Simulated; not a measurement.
With DFT-PBE+D3(BJ) with PAW potentials, MoSe2 in the hexagonal phase (P6_3/mmc; Se on 4f, Mo on 2c) relaxes to a = 3.277 Å, c = 12.735 Å. Se has 3 nearest neighbours from 2.53 Å (trigonal pyramidal); Mo has 6 nearest neighbours from 2.53 Å (trigonal prismatic). Against the elements it lies at -0.68 eV/atom, with no fitted shifts.

It is gapped at this level: 0.74 eV (indirect). The valence maximum lies at Γ and the conduction minimum on the K–Γ line, 45 % of the way from K (6 equivalent valleys). HSE06 on the same cell gives 1.21 eV. Gap from PBE+D3(BJ) with spin–orbit coupling: 0.73 eV. The electron mass is 0.47, 0.47, 0.67 mₑ (principal values). The hole mass is 0.75, 0.75, 1.6 mₑ (principal values).

The bulk modulus is 45.4 GPa. The relaxed-ion elastic constants in GPa are C11 = 185, C12 = 40.9, C13 = 13.0, C33 = 64.5, C44 = 22.1. The elastic constants imply a Debye temperature near 293 K. Perturbation theory gives ε∞ = 17.0 (xx = yy), 8.87 (zz). Letting the ions move raises it to ε0 = 17.6 (xx = yy), 9.01 (zz). Born charges are Se +0.78, Mo -1.56 e. The phonon dispersion is stable (no imaginary branch). Without the LO–TO term the highest mode at Γ lies at 350 cm⁻¹. Bader charges are Se -0.48, Mo +0.96 e.

Measured, for comparison: gap (eV) 1.09 [bulk 2H; room temperature; as given in Carlos M. O. Bastos, Rafael Besse, Juarez L. F. Da Silva et al., Physical Review Materials (2019), arXiv:1903.08112] against 0.74 (0.73 with spin–orbit coupling); HSE06 1.21; a (Å) 3.289 [room temperature; 300 K; as given in arXiv:1605.07067] against 3.277; c (Å) 12.927 [room temperature; 300 K; as given in arXiv:1605.07067] against 12.735. The calculation is for a static lattice.

The PBE+D3(BJ) relaxation kept the symmetry of its start. No spin polarisation was allowed. The references are the lowest solids computed at this level, not always the standard phases. Spin–orbit coupling is left out wherever it is not named.

Potentials: the later of the program's two PAW sets.
